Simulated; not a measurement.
# C3H5F2 radical: one molecule under many settings

How do the results and run time of C3H5F2 radical respond when the settings are drawn wide?

Program: an electronic-structure code, Gaussian basis. Level of theory: the settings change from run to run. These are calculated values, not measurements.

## Step 1: The geometry

An earlier PBE0-D4 in a triple-zeta def2 set relaxation fixed the geometry.

SMILES `[CH2]C(F)CF`, 10 atoms, charge 0, spin multiplicity 2.

Atoms are counted from 1 here; the program's logs count them from 0.

Bond lengths: C1–C2 1.472 Å, C1–H6 1.081 Å, C1–H7 1.081 Å, C2–F3 1.389 Å, C2–C4 1.521 Å, C2–H8 1.102 Å, C4–F5 1.378 Å, C4–H9 1.093 Å, C4–H10 1.093 Å. Angles: C2–C1–H6 119.7°, C2–C1–H7 119.6°, H6–C1–H7 120.0°, C1–C2–F3 110.5°, C1–C2–C4 113.6°, C1–C2–H8 111.0°, F3–C2–C4 106.7°, F3–C2–H8 106.6°, C4–C2–H8 108.2°, C2–C4–F5 108.9°, C2–C4–H9 110.0°, C2–C4–H10 110.4°, F5–C4–H9 108.8°, F5–C4–H10 108.8°, H9–C4–H10 109.9°.

## Step 2: B2PLYP/pcseg-2

Options: the search for lower states set to light.

Contents of in.yaml:

```yaml
crystal:
  periodic: [false, false, false]
  atoms:
    - {symbol: C, position_ang: [-0.371606, -0.227828, 1.330302]}
    - {symbol: C, position_ang: [0.261876, -0.519790, 0.034258]}
    - {symbol: F, position_ang: [1.626371, -0.723686, 0.194721]}
    - {symbol: C, position_ang: [0.104901, 0.597762, -0.984948]}
    - {symbol: F, position_ang: [-1.235189, 0.769394, -1.258133]}
    - {symbol: H, position_ang: [-1.311993, 0.305251, 1.359786]}
    - {symbol: H, position_ang: [0.025540, -0.675443, 2.231003]}
    - {symbol: H, position_ang: [-0.144702, -1.445773, -0.403998]}
    - {symbol: H, position_ang: [0.621983, 0.334511, -1.910876]}
    - {symbol: H, position_ang: [0.505920, 1.534501, -0.589115]}
basis:
  gaussian: {orbitals: pcseg-2}
magnetization: {spin_polarized: true, initial_magnetization: 1}
hamiltonian: {xc: {name: B2PLYP}}
scf: {lower_state_search: light}
output: {forces: true}
```

On the command line:

```
$ dft run in.yaml --threads 4 --pin off --events-out ev --progress --plain --max-ram 10444MiB
```

What it wrote (excerpt; [...] marks lines left out):

```text
Functional definition: B2PLYP
  name "B2PLYP"
  cite "Grimme, J. Chem. Phys. 124, 034108 (2006) doi:10.1063/1.2148954"
  cite "Becke, Phys. Rev. A 38, 3098 (1988) doi:10.1103/PhysRevA.38.3098"
  cite "Lee, Yang & Parr, Phys. Rev. B 37, 785 (1988) doi:10.1103/PhysRevB.37.785"
[...]
1301 factors; integrals over basis functions are off by at most 1.1e-3 eV
[...]
mean field -8613.33280729 eV, -316.5341423412 hartree, gradient 5.6e-6 eV, S^2 0.756261; 0 other end points of the search recorded, 0 dependent functions left out
5 core orbitals not correlated: weight in the atoms' cores, before any rotation towards them, 1.000 or more for the frozen orbitals, at most 0.000 for the correlated occupied ones
reference -8613.33297138 eV, -316.5341483713 hartree; 16, 15 occupied and 199, 200 virtual orbitals, 1301 factors
second order -31.07762090 eV of doubles, -0.00000000 eV of singles
[...]
Total energy: -8621.72392902 eV, -316.8425103771 hartree
Atom 0 at    -0.371606    -0.227828     1.330302 Å, force    -0.122671     0.039646     0.249914 eV/Å
Atom 1 at     0.261876    -0.519790     0.034258 Å, force    -0.367551    -0.181268    -0.149400 eV/Å
Atom 2 at     1.626371    -0.723686     0.194721 Å, force     0.339957    -0.053466     0.044610 eV/Å
Atom 3 at     0.104901     0.597762    -0.984948 Å, force     0.489004     0.118152    -0.072668 eV/Å
Atom 4 at    -1.235189     0.769394    -1.258133 Å, force    -0.346257     0.049269    -0.077793 eV/Å
Atom 5 at    -1.311993     0.305251     1.359786 Å, force     0.144534    -0.085991     0.002441 eV/Å
Atom 6 at     0.025540    -0.675443     2.231003 Å, force    -0.063710     0.066131    -0.135186 eV/Å
Atom 7 at    -0.144702    -1.445773    -0.403998 Å, force     0.073255     0.140244     0.065928 eV/Å
Atom 8 at     0.621983     0.334511    -1.910876 Å, force    -0.083270     0.046980     0.140309 eV/Å
Atom 9 at     0.505920     1.534501    -0.589115 Å, force    -0.063291    -0.139697    -0.068153 eV/Å
Dipole moment:    -0.043720    -0.011493     0.042777 e Å
```

Wall time 18 s (4 threads of Arm Neoverse V2, shared host); peak memory 1.1 GiB.

Largest force 0.508 eV/Å, dipole 0.30 D, ⟨S²⟩ 0.756.

## Step 3: B3LYP/x2c-TZVPPall

This run has multiplicity 4, density fitting with def2-universal-jkfit, D4 dispersion, high accuracy.

in.yaml: that of step 2 with these lines changed.

```diff
@@ -14,6 +14,6 @@
 basis:
-  gaussian: {orbitals: pcseg-2}
-magnetization: {spin_polarized: true, initial_magnetization: 1}
-hamiltonian: {xc: {name: B2PLYP}}
-scf: {lower_state_search: light}
+  gaussian: {orbitals: x2c-TZVPPall, fitting: {mean_field: def2-universal-jkfit}}
+magnetization: {spin_polarized: true, initial_magnetization: 3}
+hamiltonian: {xc: {name: B3LYP}, dispersion: d4}
+accuracy: high
 output: {forces: true}
```

Same command.

What it wrote (excerpt; [...] marks lines left out):

```text
Functional definition: B3LYP
  name "B3LYP"
  cite "Stephens, Devlin, Chabalowski & Frisch, J. Phys. Chem. 98, 11623 (1994) doi:10.1021/j100096a001"
  cite "Becke, Phys. Rev. A 38, 3098 (1988) doi:10.1103/PhysRevA.38.3098"
  cite "Lee, Yang & Parr, Phys. Rev. B 37, 785 (1988) doi:10.1103/PhysRevB.37.785"
  cite "Vosko, Wilk & Nusair, Can. J. Phys. 58, 1200 (1980) doi:10.1139/p80-159"
[...]
469 factors; integrals over basis functions are off by at most 1.7e0 eV
[...]
mean field -8625.62264758 eV, -316.9857856414 hartree, gradient 6.9e-8 eV, S^2 3.756330; 6 other end points of the search recorded, 0 dependent functions left out
[...]
reference -8625.62268922 eV, -316.9857871716 hartree; 22, 19 occupied and 203, 206 virtual orbitals, 469 factors
Total energy: -8625.85960148 eV, -316.9944935366 hartree
Relativity: scalar
Atom 0 at    -0.371606    -0.227828     1.330302 Å, force    -0.249824     0.651722     0.137068 eV/Å
Atom 1 at     0.261876    -0.519790     0.034258 Å, force    -3.782339    -1.322897     1.333574 eV/Å
Atom 2 at     1.626371    -0.723686     0.194721 Å, force     3.712126    -0.695049     0.407885 eV/Å
Atom 3 at     0.104901     0.597762    -0.984948 Å, force     4.260177     1.349560    -1.713213 eV/Å
Atom 4 at    -1.235189     0.769394    -1.258133 Å, force    -3.677045     0.528551    -0.726226 eV/Å
Atom 5 at    -1.311993     0.305251     1.359786 Å, force     0.060032    -0.118528     0.179389 eV/Å
Atom 6 at     0.025540    -0.675443     2.231003 Å, force     0.085283    -0.086177     0.299482 eV/Å
Atom 7 at    -0.144702    -1.445773    -0.403998 Å, force     0.406196     0.061573    -0.536397 eV/Å
Atom 8 at     0.621983     0.334511    -1.910876 Å, force    -0.418708    -0.410418    -0.082460 eV/Å
Atom 9 at     0.505920     1.534501    -0.589115 Å, force    -0.395897     0.041664     0.700898 eV/Å
Dipole moment:    -0.032674    -0.058030     0.117183 e Å
```

Run time: 12 s. Hardware: 4 threads of Arm Neoverse V2, shared host.

Largest force 4.786 eV/Å, dipole 0.65 D, ⟨S²⟩ 3.756.

## Step 4: wB97X/6-31++G**

This run has relativity set to none.

in.yaml: that of step 3 with these lines changed.

```diff
@@ -14,6 +14,5 @@
 basis:
-  gaussian: {orbitals: x2c-TZVPPall, fitting: {mean_field: def2-universal-jkfit}}
-magnetization: {spin_polarized: true, initial_magnetization: 3}
-hamiltonian: {xc: {name: B3LYP}, dispersion: d4}
-accuracy: high
+  gaussian: {orbitals: "6-31++G**"}
+magnetization: {spin_polarized: true, initial_magnetization: 1}
+hamiltonian: {xc: {name: wB97X}, pseudopotentials: {relativity: none}}
 output: {forces: true}
```

The command is unchanged.

What it wrote (excerpt; [...] marks lines left out):

```text
Functional definition: wB97X
  name "wB97X"
  cite "Chai & Head-Gordon, J. Chem. Phys. 128, 084106 (2008) doi:10.1063/1.2834918"
  cite "Becke, J. Chem. Phys. 107, 8554 (1997) doi:10.1063/1.475007"
[...]
  # The coefficients of nought are those of the uniform gas.
[...]
      + exact_x_lr(omega)
[...]
      + integral(e_c_pw_opposite_spin*poly(b97_u_opposite, 1, cos1, cos2, cos3, cos4))
1095 factors; integrals over basis functions are off by at most 1.3e-3 eV
297 factors; integrals over basis functions are off by at most 1.0e-5 eV
[...]
mean field -8622.86863094 eV, -316.8845773967 hartree, gradient 3.9e-5 eV, S^2 0.754283; 0 other end points of the search recorded, 0 dependent functions left out
[...]
reference -8622.86858808 eV, -316.8845758217 hartree; 21, 20 occupied and 104, 105 virtual orbitals, 1095 factors
Total energy: -8622.86858808 eV, -316.8845758217 hartree
Atom 0 at    -0.371606    -0.227828     1.330302 Å, force    -0.044530     0.033070     0.175958 eV/Å
Atom 1 at     0.261876    -0.519790     0.034258 Å, force    -0.468633    -0.111464    -0.173317 eV/Å
Atom 2 at     1.626371    -0.723686     0.194721 Å, force     0.494658    -0.057800     0.049592 eV/Å
Atom 3 at     0.104901     0.597762    -0.984948 Å, force     0.568069     0.044401    -0.001472 eV/Å
Atom 4 at    -1.235189     0.769394    -1.258133 Å, force    -0.507639     0.051543    -0.088360 eV/Å
Atom 5 at    -1.311993     0.305251     1.359786 Å, force    -0.100214     0.065089    -0.001780 eV/Å
Atom 6 at     0.025540    -0.675443     2.231003 Å, force     0.044166    -0.044877     0.088579 eV/Å
Atom 7 at    -0.144702    -1.445773    -0.403998 Å, force     0.015683    -0.042611    -0.003702 eV/Å
Atom 8 at     0.621983     0.334511    -1.910876 Å, force     0.002207    -0.001744    -0.059111 eV/Å
Atom 9 at     0.505920     1.534501    -0.589115 Å, force    -0.003769     0.064392     0.013612 eV/Å
Dipole moment:    -0.045143    -0.012994     0.046283 e Å
```

Run time: 6.5 s. Hardware: 4 threads of Arm Neoverse V2, shared host; peak memory 0.48 GiB.

Largest force 0.570 eV/Å, dipole 0.32 D, ⟨S²⟩ 0.754.

## Step 5: CAM-B3LYP/def2-mTZVPP

Set apart from the defaults: restricted open-shell orbitals, D3(BJ) dispersion.

in.yaml: that of step 4 with these lines changed.

```diff
@@ -14,5 +14,5 @@
 basis:
-  gaussian: {orbitals: "6-31++G**"}
-magnetization: {spin_polarized: true, initial_magnetization: 1}
-hamiltonian: {xc: {name: wB97X}, pseudopotentials: {relativity: none}}
+  gaussian: {orbitals: def2-mTZVPP}
+magnetization: {spin_polarized: false, initial_magnetization: 1}
+hamiltonian: {xc: {name: CAM-B3LYP}, dispersion: d3bj}
 output: {forces: true}
```

The command is unchanged.

What it wrote (excerpt; [...] marks lines left out):

```text
Functional definition: CAM-B3LYP
  name "CAM-B3LYP"
  cite "Yanai, Tew & Handy, Chem. Phys. Lett. 393, 51 (2004) doi:10.1016/j.cplett.2004.06.011"
  cite "Iikura, Tsuneda, Yanai & Hirao, J. Chem. Phys. 115, 3540 (2001) doi:10.1063/1.1383587"
  cite "Becke, Phys. Rev. A 38, 3098 (1988) doi:10.1103/PhysRevA.38.3098"
  cite "Lee, Yang & Parr, Phys. Rev. B 37, 785 (1988) doi:10.1103/PhysRevB.37.785"
  cite "Vosko, Wilk & Nusair, Can. J. Phys. 58, 1200 (1980) doi:10.1139/p80-159"
[...]
  # Exact exchange under (alpha + beta erf(omega r))/r, Becke's under what is left of 1/r.
[...]
1146 factors; their error is unknown
311 factors; integrals over basis functions are off by at most 1.1e-5 eV
[...]
mean field -8624.67097184 eV, -316.9508122031 hartree, gradient 2.7e-5 eV, S^2 0.750000; 0 other end points of the search recorded, 0 dependent functions left out
[...]
Atom 0 at    -0.371606    -0.227828     1.330302 Å, force    -0.028606     0.019974     0.098527 eV/Å
Atom 1 at     0.261876    -0.519790     0.034258 Å, force    -0.380398    -0.089384    -0.108756 eV/Å
Atom 2 at     1.626371    -0.723686     0.194721 Å, force     0.270888    -0.021253     0.032110 eV/Å
Atom 3 at     0.104901     0.597762    -0.984948 Å, force     0.423551     0.035455     0.009039 eV/Å
Atom 4 at    -1.235189     0.769394    -1.258133 Å, force    -0.289810     0.024800    -0.038312 eV/Å
Atom 5 at    -1.311993     0.305251     1.359786 Å, force     0.035653    -0.017655    -0.005318 eV/Å
Atom 6 at     0.025540    -0.675443     2.231003 Å, force    -0.010774     0.012900    -0.039763 eV/Å
Atom 7 at    -0.144702    -1.445773    -0.403998 Å, force     0.053054     0.056395     0.038960 eV/Å
Atom 8 at     0.621983     0.334511    -1.910876 Å, force    -0.039054     0.013568     0.038840 eV/Å
Atom 9 at     0.505920     1.534501    -0.589115 Å, force    -0.034505    -0.034800    -0.025325 eV/Å
Dipole moment:    -0.042681    -0.014483     0.038880 e Å
```

Wall time 2.4 s (4 threads of Arm Neoverse V2, shared host).

Largest force 0.425 eV/Å, dipole 0.29 D.

(Part 1 of 2 ends here.)
